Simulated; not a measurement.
Property card for Al4C3

Al$_{4}$C$_{3}$:
```xyz
7
Lattice="1.6559 0.9560 8.2571 -1.6559 0.9560 8.2571 0.0000 -1.9121 8.2571" Properties=species:S:1:pos:R:3 pbc="T T T"
Al     0.0000     0.0000    21.5504
Al     0.0000     0.0000     3.2210
Al     0.0000     0.0000    17.5000
Al     0.0000     0.0000     7.2713
C      0.0000     0.0000    19.4040
C      0.0000     0.0000     5.3674
C      0.0000     0.0000     0.0000
```

Space group R-3m (No. 166); conventional cell a = b = 3.312 Å, c = 24.771 Å, α = β = 90.00°, γ = 120.00°.

Method: LDA in a plane-wave PAW code. Structure relaxed to zero pressure with the same functional. Other levels are named where they apply.

### Cell and energy

```yaml
volume_per_atom: 11.20 Å³
density: 3.05 g/cm³
Formation energy from the elements (no fitted shifts): -0.14 eV/atom
```

### Electronic structure

```yaml
band_gap: 1.31 eV (indirect)
valence_band_maximum: at Γ
conduction_band_minimum: at L (3 equivalent valleys)
smallest_direct_gap_on_the_standard_path: 2.00 eV
electron_effective_mass: 0.20, 0.44, 0.80 mₑ (principal values)
Hole effective mass, band 1 of 2 at the edge: 4.6 along x, 4.1 along z (mₑ)
Hole effective mass, band 2 of 2 at the edge: 0.29 along x, 4.1 along z (mₑ)
```

### Mechanics

```yaml
Bulk modulus (Birch–Murnaghan fit): 172 GPa
Pressure derivative B′: 3.9
Elastic constants (relaxed ions, GPa): C11 = 345, C12 = 125, C13 = 56.7, C14 = -11.8, C33 = 388, C44 = 110
mechanical_stability: stable (all eigenvalues of C positive)
hill_bulk_and_shear_moduli: 173 and 119 GPa
Young's modulus: 291 GPa
Poisson's ratio: 0.22
debye_temperature_from_the_elastic_constants: 922 K
```

### Dielectric response

```yaml
Electronic dielectric constant ε∞ (DFPT): 7.41 (xx = yy), 8.73 (zz)
Static dielectric constant ε0 (ions relaxed, cell fixed): 16.0 (xx = yy), 18.4 (zz)
Born charges (a third of the trace): Al +2.36 to +2.63, C -3.71 to -3.13 e
```

### Phonons

```yaml
Highest zone-centre frequency (without LO–TO term): 877 cm⁻¹
zone_centre_stability: no imaginary mode at Γ
```

Measured values beside these (the calculation is for a static lattice, so differences also hold thermal and zero-point effects unless the basis says static lattice):

| quantity | measured | LDA | basis and source |
|---|---|---|---|
| ΔH_f (eV/atom) | -0.32 | -0.14 | room temperature; 298 K; as given in Amanda Wang, Ryan Kingsbury, Matthew McDermott et al., Scientific Reports (2021), doi:10.1038/s41598-021-94550-5 |

The workflow started from a Materials Project entry (that database holds measured and hypothetical structures alike); the Crystallography Open Database files this formula in space group No. 166, but the cells were not matched. Its standing as an ambient phase is unchecked. The cell was relaxed with LDA under the symmetry of its start. The references are the lowest solids computed at this level, not always the standard phases.

Potentials: the later of the program's two PAW sets.
